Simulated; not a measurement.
# SiH5 (doublet): PBE, r2SCAN, PBE0, B3LYP, CAM-B3LYP, wB97X-V, wB97M-V, B2PLYP, RPA-PBE over a scan of the distance Si1–H5 along a hydrogen transfer, 6-31G, part 2 of 3

Gaussian basis; 6-31G, all electrons in the functionals, frozen cores in the correlation of double hybrids and RPA. Earlier steps stand in the parts before.

## (12) PBE0, 1.665 Å

in.yaml reads:

```yaml
crystal:
  periodic: [false, false, false]
  atoms:
    - {symbol: Si, position_ang: [-0.092513, 0.000000, 0.000000]}
    - {symbol: H, position_ang: [-0.587385, 1.399708, 0.000000]}
    - {symbol: H, position_ang: [-0.587385, -0.699854, 1.212183]}
    - {symbol: H, position_ang: [-0.587385, -0.699854, -1.212183]}
    - {symbol: H, position_ang: [1.572487, 0.000000, 0.000000]}
    - {symbol: H, position_ang: [2.767487, 0.000000, 0.000000]}
basis:
  gaussian: {orbitals: 6-31G}
magnetization: {spin_polarized: true, initial_magnetization: 1}
hamiltonian: {xc: {name: PBE0}}
output: {orbitals: {seedname: orbitals}}
```

Command:

```bash
$ dft run in.yaml --threads 1 --pin off --events-out ev --progress --plain --max-ram 2393MiB
```

What it wrote, cut to the lines that bear on the results:

```text
Functional definition: PBE0
  name "PBE0"
  cite "Adamo & Barone, J. Chem. Phys. 110, 6158 (1999) doi:10.1063/1.478522"
  cite "Perdew, Burke & Ernzerhof, Phys. Rev. Lett. 77, 3865 (1996) doi:10.1103/PhysRevLett.77.3865"
  parent pbe
[...]
300 factors; integrals over basis functions are off by at most 6.1e-4 eV
[...]
mean field -7950.90777896 eV, -292.1904715578 hartree, gradient 5.0e-5 eV, S^2 0.759479; 0 other end points of the search recorded, 0 dependent functions left out
reference -7950.90780363 eV, -292.1904724645 hartree; 10, 9 occupied and 13, 14 virtual orbitals, 300 factors
Total energy: -7950.90780363 eV, -292.1904724645 hartree
```

Run time: 0.39 s. Hardware: 1 thread of Intel Xeon 6975P-C, shared host.

From the report: ⟨S²⟩ of the determinant 0.759 (pure doublet: 0.75).

From 1.485 Å: -57.1 meV.

## (13) PBE0, 1.755 Å

in.yaml reads:

```yaml
crystal:
  periodic: [false, false, false]
  atoms:
    - {symbol: Si, position_ang: [-0.095252, 0.000000, 0.000000]}
    - {symbol: H, position_ang: [-0.590124, 1.399708, 0.000000]}
    - {symbol: H, position_ang: [-0.590123, -0.699854, 1.212183]}
    - {symbol: H, position_ang: [-0.590124, -0.699854, -1.212183]}
    - {symbol: H, position_ang: [1.659748, 0.000000, 0.000000]}
    - {symbol: H, position_ang: [2.764748, 0.000000, 0.000000]}
basis:
  gaussian: {orbitals: 6-31G}
magnetization: {spin_polarized: true, initial_magnetization: 1}
hamiltonian: {xc: {name: PBE0}}
output: {forces: true, orbitals: {seedname: orbitals}}
```

Launched as before.

What it wrote:

```text
Functional definition: PBE0
  name "PBE0"
  cite "Adamo & Barone, J. Chem. Phys. 110, 6158 (1999) doi:10.1063/1.478522"
  cite "Perdew, Burke & Ernzerhof, Phys. Rev. Lett. 77, 3865 (1996) doi:10.1103/PhysRevLett.77.3865"
  parent pbe
  parameter a = 0.25
  parameter kappa = 0.804
  parameter beta = 0.06672455060314922
  exchange = (1 - a)*pbe_x(kappa = kappa, mu = beta*pi^2/3) + a*exact_x
  correlation = pbe_c(beta = beta)
300 factors; integrals over basis functions are off by at most 6.4e-4 eV
mean field evaluation 1: about -7950.7644 eV, gradient 3.6e0 eV
mean field evaluation 2: about -7950.9166 eV, gradient 1.3e0 eV
mean field evaluation 4: about -7950.9464 eV, gradient 2.1e-1 eV
mean field evaluation 8: about -7950.9451 eV, gradient 1.8e-3 eV
mean field -7950.94505214 eV, -292.1918413220 hartree, gradient 7.0e-5 eV, S^2 0.761959; 0 other end points of the search recorded, 0 dependent functions left out
the calculation of the forces begins
reference -7950.94507689 eV, -292.1918422317 hartree; 10, 9 occupied and 13, 14 virtual orbitals, 300 factors
Total energy: -7950.94507689 eV, -292.1918422317 hartree
Atom 0 at    -0.095252     0.000000     0.000000 Å, force     0.513727     0.000006    -0.000000 eV/Å
Atom 1 at    -0.590124     1.399708     0.000000 Å, force    -0.040423     0.352943     0.000000 eV/Å
Atom 2 at    -0.590123    -0.699854     1.212183 Å, force    -0.040419    -0.176473     0.305646 eV/Å
Atom 3 at    -0.590124    -0.699854    -1.212183 Å, force    -0.040419    -0.176473    -0.305646 eV/Å
Atom 4 at     1.659748     0.000000     0.000000 Å, force     0.723596     0.000001    -0.000000 eV/Å
Atom 5 at     2.764748     0.000000     0.000000 Å, force    -1.116061    -0.000004     0.000000 eV/Å
Dipole moment:    -0.082165     0.000000     0.000000 e Å
```

It took 0.54 s on 1 thread of Intel Xeon 6975P-C, shared host.

From the report: ⟨S²⟩ of the determinant 0.762 (pure doublet: 0.75).

From 1.485 Å: -94.3 meV.

## (14) B3LYP, 1.485 Å

in.yaml reads:

```yaml
crystal:
  periodic: [false, false, false]
  atoms:
    - {symbol: Si, position_ang: [-0.087025, 0.000000, 0.000000]}
    - {symbol: H, position_ang: [-0.581896, 1.399708, 0.000000]}
    - {symbol: H, position_ang: [-0.581896, -0.699854, 1.212183]}
    - {symbol: H, position_ang: [-0.581896, -0.699854, -1.212183]}
    - {symbol: H, position_ang: [1.397590, 0.000000, 0.000000]}
    - {symbol: H, position_ang: [2.772975, 0.000000, 0.000000]}
basis:
  gaussian: {orbitals: 6-31G}
magnetization: {spin_polarized: true, initial_magnetization: 1}
hamiltonian: {xc: {name: B3LYP}}
```

Launched as before.

What it wrote, cut to the lines that bear on the results:

```text
Functional definition: B3LYP
  name "B3LYP"
  cite "Stephens, Devlin, Chabalowski & Frisch, J. Phys. Chem. 98, 11623 (1994) doi:10.1021/j100096a001"
  cite "Becke, Phys. Rev. A 38, 3098 (1988) doi:10.1103/PhysRevA.38.3098"
  cite "Lee, Yang & Parr, Phys. Rev. B 37, 785 (1988) doi:10.1103/PhysRevB.37.785"
  cite "Vosko, Wilk & Nusair, Can. J. Phys. 58, 1200 (1980) doi:10.1139/p80-159"
[...]
300 factors; integrals over basis functions are off by at most 3.9e-4 eV
[...]
mean field -7955.20028520 eV, -292.3482182527 hartree, gradient 3.8e-5 eV, S^2 0.752877; 0 other end points of the search recorded, 0 dependent functions left out
reference -7955.20050306 eV, -292.3482262589 hartree; 10, 9 occupied and 13, 14 virtual orbitals, 300 factors
Total energy: -7955.20050306 eV, -292.3482262589 hartree
```

Wall time 0.63 s (1 thread of Intel Xeon 6975P-C, shared host).

From the report: ⟨S²⟩ of the determinant 0.753 (pure doublet: 0.75).

## (15) B3LYP, 1.575 Å

in.yaml reads:

```yaml
crystal:
  periodic: [false, false, false]
  atoms:
    - {symbol: Si, position_ang: [-0.089775, 0.000000, 0.000000]}
    - {symbol: H, position_ang: [-0.584647, 1.399708, 0.000000]}
    - {symbol: H, position_ang: [-0.584646, -0.699854, 1.212183]}
    - {symbol: H, position_ang: [-0.584647, -0.699854, -1.212183]}
    - {symbol: H, position_ang: [1.485225, 0.000000, 0.000000]}
    - {symbol: H, position_ang: [2.770225, 0.000000, 0.000000]}
basis:
  gaussian: {orbitals: 6-31G}
magnetization: {spin_polarized: true, initial_magnetization: 1}
hamiltonian: {xc: {name: B3LYP}}
```

Launched as before.

What it wrote, cut to the lines that bear on the results:

```text
Functional definition: B3LYP
  name "B3LYP"
  cite "Stephens, Devlin, Chabalowski & Frisch, J. Phys. Chem. 98, 11623 (1994) doi:10.1021/j100096a001"
  cite "Becke, Phys. Rev. A 38, 3098 (1988) doi:10.1103/PhysRevA.38.3098"
  cite "Lee, Yang & Parr, Phys. Rev. B 37, 785 (1988) doi:10.1103/PhysRevB.37.785"
  cite "Vosko, Wilk & Nusair, Can. J. Phys. 58, 1200 (1980) doi:10.1139/p80-159"
[...]
300 factors; integrals over basis functions are off by at most 5.2e-4 eV
[...]
mean field -7955.25285756 eV, -292.3501502513 hartree, gradient 5.2e-5 eV, S^2 0.754847; 0 other end points of the search recorded, 0 dependent functions left out
reference -7955.25307524 eV, -292.3501582510 hartree; 10, 9 occupied and 13, 14 virtual orbitals, 300 factors
Total energy: -7955.25307524 eV, -292.3501582510 hartree
```

Wall time 0.39 s (1 thread of Intel Xeon 6975P-C, shared host).

From the report: ⟨S²⟩ of the determinant 0.755 (pure doublet: 0.75).

From 1.485 Å: -52.6 meV.

## (16) B3LYP, 1.665 Å

in.yaml reads:

```yaml
crystal:
  periodic: [false, false, false]
  atoms:
    - {symbol: Si, position_ang: [-0.092513, 0.000000, 0.000000]}
    - {symbol: H, position_ang: [-0.587385, 1.399708, 0.000000]}
    - {symbol: H, position_ang: [-0.587385, -0.699854, 1.212183]}
    - {symbol: H, position_ang: [-0.587385, -0.699854, -1.212183]}
    - {symbol: H, position_ang: [1.572487, 0.000000, 0.000000]}
    - {symbol: H, position_ang: [2.767487, 0.000000, 0.000000]}
basis:
  gaussian: {orbitals: 6-31G}
magnetization: {spin_polarized: true, initial_magnetization: 1}
hamiltonian: {xc: {name: B3LYP}}
```

Launched as before.

What it wrote, cut to the lines that bear on the results:

```text
Functional definition: B3LYP
  name "B3LYP"
  cite "Stephens, Devlin, Chabalowski & Frisch, J. Phys. Chem. 98, 11623 (1994) doi:10.1021/j100096a001"
  cite "Becke, Phys. Rev. A 38, 3098 (1988) doi:10.1103/PhysRevA.38.3098"
  cite "Lee, Yang & Parr, Phys. Rev. B 37, 785 (1988) doi:10.1103/PhysRevB.37.785"
  cite "Vosko, Wilk & Nusair, Can. J. Phys. 58, 1200 (1980) doi:10.1139/p80-159"
[...]
300 factors; integrals over basis functions are off by at most 6.1e-4 eV
[...]
mean field -7955.27383347 eV, -292.3509211016 hartree, gradient 7.7e-5 eV, S^2 0.757374; 0 other end points of the search recorded, 0 dependent functions left out
reference -7955.27405058 eV, -292.3509290806 hartree; 10, 9 occupied and 13, 14 virtual orbitals, 300 factors
Total energy: -7955.27405058 eV, -292.3509290806 hartree
```

Run time: 0.39 s. Hardware: 1 thread of Intel Xeon 6975P-C, shared host.

From the report: ⟨S²⟩ of the determinant 0.757 (pure doublet: 0.75).

From 1.485 Å: -73.5 meV.

## (17) B3LYP, 1.755 Å

in.yaml reads:

```yaml
crystal:
  periodic: [false, false, false]
  atoms:
    - {symbol: Si, position_ang: [-0.095252, 0.000000, 0.000000]}
    - {symbol: H, position_ang: [-0.590124, 1.399708, 0.000000]}
    - {symbol: H, position_ang: [-0.590123, -0.699854, 1.212183]}
    - {symbol: H, position_ang: [-0.590124, -0.699854, -1.212183]}
    - {symbol: H, position_ang: [1.659748, 0.000000, 0.000000]}
    - {symbol: H, position_ang: [2.764748, 0.000000, 0.000000]}
basis:
  gaussian: {orbitals: 6-31G}
magnetization: {spin_polarized: true, initial_magnetization: 1}
hamiltonian: {xc: {name: B3LYP}}
```

Launched as before.

What it wrote, cut to the lines that bear on the results:

```text
Functional definition: B3LYP
  name "B3LYP"
  cite "Stephens, Devlin, Chabalowski & Frisch, J. Phys. Chem. 98, 11623 (1994) doi:10.1021/j100096a001"
  cite "Becke, Phys. Rev. A 38, 3098 (1988) doi:10.1103/PhysRevA.38.3098"
  cite "Lee, Yang & Parr, Phys. Rev. B 37, 785 (1988) doi:10.1103/PhysRevB.37.785"
  cite "Vosko, Wilk & Nusair, Can. J. Phys. 58, 1200 (1980) doi:10.1139/p80-159"
[...]
300 factors; integrals over basis functions are off by at most 6.4e-4 eV
[...]
mean field -7955.32154582 eV, -292.3526744984 hartree, gradient 8.4e-5 eV, S^2 0.759270; 0 other end points of the search recorded, 0 dependent functions left out
reference -7955.32176164 eV, -292.3526824294 hartree; 10, 9 occupied and 13, 14 virtual orbitals, 300 factors
Total energy: -7955.32176164 eV, -292.3526824294 hartree
```

Run time: 0.39 s. Hardware: 1 thread of Intel Xeon 6975P-C, shared host.

From the report: ⟨S²⟩ of the determinant 0.759 (pure doublet: 0.75).

From 1.485 Å: -121.3 meV.

## (18) CAM-B3LYP, 1.485 Å

in.yaml reads:

```yaml
crystal:
  periodic: [false, false, false]
  atoms:
    - {symbol: Si, position_ang: [-0.087025, 0.000000, 0.000000]}
    - {symbol: H, position_ang: [-0.581896, 1.399708, 0.000000]}
    - {symbol: H, position_ang: [-0.581896, -0.699854, 1.212183]}
    - {symbol: H, position_ang: [-0.581896, -0.699854, -1.212183]}
    - {symbol: H, position_ang: [1.397590, 0.000000, 0.000000]}
    - {symbol: H, position_ang: [2.772975, 0.000000, 0.000000]}
basis:
  gaussian: {orbitals: 6-31G}
magnetization: {spin_polarized: true, initial_magnetization: 1}
hamiltonian: {xc: {name: CAM-B3LYP}}
```

The command is unchanged.

What it wrote, cut to the lines that bear on the results:

```text
Functional definition: CAM-B3LYP
  name "CAM-B3LYP"
  cite "Yanai, Tew & Handy, Chem. Phys. Lett. 393, 51 (2004) doi:10.1016/j.cplett.2004.06.011"
  cite "Iikura, Tsuneda, Yanai & Hirao, J. Chem. Phys. 115, 3540 (2001) doi:10.1063/1.1383587"
  cite "Becke, Phys. Rev. A 38, 3098 (1988) doi:10.1103/PhysRevA.38.3098"
  cite "Lee, Yang & Parr, Phys. Rev. B 37, 785 (1988) doi:10.1103/PhysRevB.37.785"
[...]
300 factors; integrals over basis functions are off by at most 3.9e-4 eV
159 factors; integrals over basis functions are off by at most 7.8e-6 eV
[...]
mean field -7954.30051781 eV, -292.3151524109 hartree, gradient 3.5e-5 eV, S^2 0.753743; 0 other end points of the search recorded, 0 dependent functions left out
reference -7954.30062328 eV, -292.3151562870 hartree; 10, 9 occupied and 13, 14 virtual orbitals, 300 factors
Total energy: -7954.30062328 eV, -292.3151562870 hartree
```

Run time: 0.63 s. Hardware: 1 thread of Intel Xeon 6975P-C, shared host.

From the report: ⟨S²⟩ of the determinant 0.754 (pure doublet: 0.75).

## (19) CAM-B3LYP, 1.665 Å

in.yaml reads:

```yaml
crystal:
  periodic: [false, false, false]
  atoms:
    - {symbol: Si, position_ang: [-0.092513, 0.000000, 0.000000]}
    - {symbol: H, position_ang: [-0.587385, 1.399708, 0.000000]}
    - {symbol: H, position_ang: [-0.587385, -0.699854, 1.212183]}
    - {symbol: H, position_ang: [-0.587385, -0.699854, -1.212183]}
    - {symbol: H, position_ang: [1.572487, 0.000000, 0.000000]}
    - {symbol: H, position_ang: [2.767487, 0.000000, 0.000000]}
basis:
  gaussian: {orbitals: 6-31G}
magnetization: {spin_polarized: true, initial_magnetization: 1}
hamiltonian: {xc: {name: CAM-B3LYP}}
```

Same command.

What it wrote, cut to the lines that bear on the results:

```text
Functional definition: CAM-B3LYP
  name "CAM-B3LYP"
  cite "Yanai, Tew & Handy, Chem. Phys. Lett. 393, 51 (2004) doi:10.1016/j.cplett.2004.06.011"
  cite "Iikura, Tsuneda, Yanai & Hirao, J. Chem. Phys. 115, 3540 (2001) doi:10.1063/1.1383587"
  cite "Becke, Phys. Rev. A 38, 3098 (1988) doi:10.1103/PhysRevA.38.3098"
  cite "Lee, Yang & Parr, Phys. Rev. B 37, 785 (1988) doi:10.1103/PhysRevB.37.785"
[...]
300 factors; integrals over basis functions are off by at most 6.1e-4 eV
159 factors; integrals over basis functions are off by at most 9.7e-6 eV
[...]
mean field -7954.33844005 eV, -292.3165460274 hartree, gradient 3.7e-5 eV, S^2 0.760632; 0 other end points of the search recorded, 0 dependent functions left out
reference -7954.33854545 eV, -292.3165499010 hartree; 10, 9 occupied and 13, 14 virtual orbitals, 300 factors
Total energy: -7954.33854545 eV, -292.3165499010 hartree
```

Run time: 0.69 s. Hardware: 1 thread of Intel Xeon 6975P-C, shared host.

From the report: ⟨S²⟩ of the determinant 0.761 (pure doublet: 0.75).

From 1.485 Å: -37.9 meV.

## (20) CAM-B3LYP, 1.755 Å

in.yaml reads:

```yaml
crystal:
  periodic: [false, false, false]
  atoms:
    - {symbol: Si, position_ang: [-0.095252, 0.000000, 0.000000]}
    - {symbol: H, position_ang: [-0.590124, 1.399708, 0.000000]}
    - {symbol: H, position_ang: [-0.590123, -0.699854, 1.212183]}
    - {symbol: H, position_ang: [-0.590124, -0.699854, -1.212183]}
    - {symbol: H, position_ang: [1.659748, 0.000000, 0.000000]}
    - {symbol: H, position_ang: [2.764748, 0.000000, 0.000000]}
basis:
  gaussian: {orbitals: 6-31G}
magnetization: {spin_polarized: true, initial_magnetization: 1}
hamiltonian: {xc: {name: CAM-B3LYP}}
```

The command is unchanged.

What it wrote, cut to the lines that bear on the results:

```text
Functional definition: CAM-B3LYP
  name "CAM-B3LYP"
  cite "Yanai, Tew & Handy, Chem. Phys. Lett. 393, 51 (2004) doi:10.1016/j.cplett.2004.06.011"
  cite "Iikura, Tsuneda, Yanai & Hirao, J. Chem. Phys. 115, 3540 (2001) doi:10.1063/1.1383587"
  cite "Becke, Phys. Rev. A 38, 3098 (1988) doi:10.1103/PhysRevA.38.3098"
  cite "Lee, Yang & Parr, Phys. Rev. B 37, 785 (1988) doi:10.1103/PhysRevB.37.785"
[...]
300 factors; integrals over basis functions are off by at most 6.4e-4 eV
159 factors; integrals over basis functions are off by at most 9.0e-6 eV
[...]
mean field -7954.37148920 eV, -292.3177605615 hartree, gradient 4.6e-5 eV, S^2 0.763788; 0 other end points of the search recorded, 0 dependent functions left out
reference -7954.37159399 eV, -292.3177644125 hartree; 10, 9 occupied and 13, 14 virtual orbitals, 300 factors
Total energy: -7954.37159399 eV, -292.3177644125 hartree
```

It took 0.6 s on 1 thread of Intel Xeon 6975P-C, shared host.

From the report: ⟨S²⟩ of the determinant 0.764 (pure doublet: 0.75).

From 1.485 Å: -71.0 meV.

## (21) wB97X-V, 1.485 Å

in.yaml reads:

```yaml
crystal:
  periodic: [false, false, false]
  atoms:
    - {symbol: Si, position_ang: [-0.087025, 0.000000, 0.000000]}
    - {symbol: H, position_ang: [-0.581896, 1.399708, 0.000000]}
    - {symbol: H, position_ang: [-0.581896, -0.699854, 1.212183]}
    - {symbol: H, position_ang: [-0.581896, -0.699854, -1.212183]}
    - {symbol: H, position_ang: [1.397590, 0.000000, 0.000000]}
    - {symbol: H, position_ang: [2.772975, 0.000000, 0.000000]}
basis:
  gaussian: {orbitals: 6-31G}
magnetization: {spin_polarized: true, initial_magnetization: 1}
hamiltonian: {xc: {name: wB97X-V}}
```

The command is unchanged.

What it wrote, cut to the lines that bear on the results:

```text
Functional definition: wB97X-V
  name "wB97X-V"
  cite "Mardirossian & Head-Gordon, Phys. Chem. Chem. Phys. 16, 9904 (2014) doi:10.1039/C3CP54374A"
  cite "Becke, J. Chem. Phys. 107, 8554 (1997) doi:10.1063/1.475007"
  cite "Vydrov & Van Voorhis, J. Chem. Phys. 133, 244103 (2010) doi:10.1063/1.3521275"
[...]
      + integral(e_c_pw_opposite_spin*poly(b97_u_opposite, cos0, cos1)) + vv10(b, c)
300 factors; integrals over basis functions are off by at most 3.9e-4 eV
129 factors; integrals over basis functions are off by at most 5.5e-6 eV
[...]
mean field -7952.89680970 eV, -292.2635670893 hartree, gradient 8.3e-6 eV, S^2 0.753847; 0 other end points of the search recorded, 0 dependent functions left out
reference -7952.89680890 eV, -292.2635670601 hartree; 10, 9 occupied and 13, 14 virtual orbitals, 300 factors
Total energy: -7952.89680890 eV, -292.2635670601 hartree
```

Run time: 2 s. Hardware: 1 thread of Intel Xeon 6975P-C, shared host.

From the report: ⟨S²⟩ of the determinant 0.754 (pure doublet: 0.75).

## (22) wB97X-V, 1.665 Å

in.yaml reads:

```yaml
crystal:
  periodic: [false, false, false]
  atoms:
    - {symbol: Si, position_ang: [-0.092513, 0.000000, 0.000000]}
    - {symbol: H, position_ang: [-0.587385, 1.399708, 0.000000]}
    - {symbol: H, position_ang: [-0.587385, -0.699854, 1.212183]}
    - {symbol: H, position_ang: [-0.587385, -0.699854, -1.212183]}
    - {symbol: H, position_ang: [1.572487, 0.000000, 0.000000]}
    - {symbol: H, position_ang: [2.767487, 0.000000, 0.000000]}
basis:
  gaussian: {orbitals: 6-31G}
magnetization: {spin_polarized: true, initial_magnetization: 1}
hamiltonian: {xc: {name: wB97X-V}}
```

Launched as before.

What it wrote, cut to the lines that bear on the results:

```text
Functional definition: wB97X-V
  name "wB97X-V"
  cite "Mardirossian & Head-Gordon, Phys. Chem. Chem. Phys. 16, 9904 (2014) doi:10.1039/C3CP54374A"
  cite "Becke, J. Chem. Phys. 107, 8554 (1997) doi:10.1063/1.475007"
  cite "Vydrov & Van Voorhis, J. Chem. Phys. 133, 244103 (2010) doi:10.1063/1.3521275"
[...]
      + integral(e_c_pw_opposite_spin*poly(b97_u_opposite, cos0, cos1)) + vv10(b, c)
300 factors; integrals over basis functions are off by at most 6.1e-4 eV
129 factors; integrals over basis functions are off by at most 4.5e-6 eV
[...]
mean field -7952.91654036 eV, -292.2642921776 hartree, gradient 5.5e-5 eV, S^2 0.760772; 0 other end points of the search recorded, 0 dependent functions left out
reference -7952.91653963 eV, -292.2642921509 hartree; 10, 9 occupied and 13, 14 virtual orbitals, 300 factors
Total energy: -7952.91653963 eV, -292.2642921509 hartree
```

Run time: 2.3 s. Hardware: 1 thread of Intel Xeon 6975P-C, shared host.

From the report: ⟨S²⟩ of the determinant 0.761 (pure doublet: 0.75).

From 1.485 Å: -19.7 meV.

## (23) wB97X-V, 1.755 Å

in.yaml reads:

```yaml
crystal:
  periodic: [false, false, false]
  atoms:
    - {symbol: Si, position_ang: [-0.095252, 0.000000, 0.000000]}
    - {symbol: H, position_ang: [-0.590124, 1.399708, 0.000000]}
    - {symbol: H, position_ang: [-0.590123, -0.699854, 1.212183]}
    - {symbol: H, position_ang: [-0.590124, -0.699854, -1.212183]}
    - {symbol: H, position_ang: [1.659748, 0.000000, 0.000000]}
    - {symbol: H, position_ang: [2.764748, 0.000000, 0.000000]}
basis:
  gaussian: {orbitals: 6-31G}
magnetization: {spin_polarized: true, initial_magnetization: 1}
hamiltonian: {xc: {name: wB97X-V}}
```

Launched as before.

What it wrote, cut to the lines that bear on the results:

```text
Functional definition: wB97X-V
  name "wB97X-V"
  cite "Mardirossian & Head-Gordon, Phys. Chem. Chem. Phys. 16, 9904 (2014) doi:10.1039/C3CP54374A"
  cite "Becke, J. Chem. Phys. 107, 8554 (1997) doi:10.1063/1.475007"
  cite "Vydrov & Van Voorhis, J. Chem. Phys. 133, 244103 (2010) doi:10.1063/1.3521275"
[...]
      + integral(e_c_pw_opposite_spin*poly(b97_u_opposite, cos0, cos1)) + vv10(b, c)
300 factors; integrals over basis functions are off by at most 6.4e-4 eV
129 factors; integrals over basis functions are off by at most 4.3e-6 eV
[...]
mean field -7952.94453190 eV, -292.2653208480 hartree, gradient 6.2e-5 eV, S^2 0.763711; 0 other end points of the search recorded, 0 dependent functions left out
reference -7952.94453127 eV, -292.2653208248 hartree; 10, 9 occupied and 13, 14 virtual orbitals, 300 factors
Total energy: -7952.94453127 eV, -292.2653208248 hartree
```

Run time: 1.8 s. Hardware: 1 thread of Intel Xeon 6975P-C, shared host.

From the report: ⟨S²⟩ of the determinant 0.764 (pure doublet: 0.75).

From 1.485 Å: -47.7 meV.

[end of part 2 of 3]
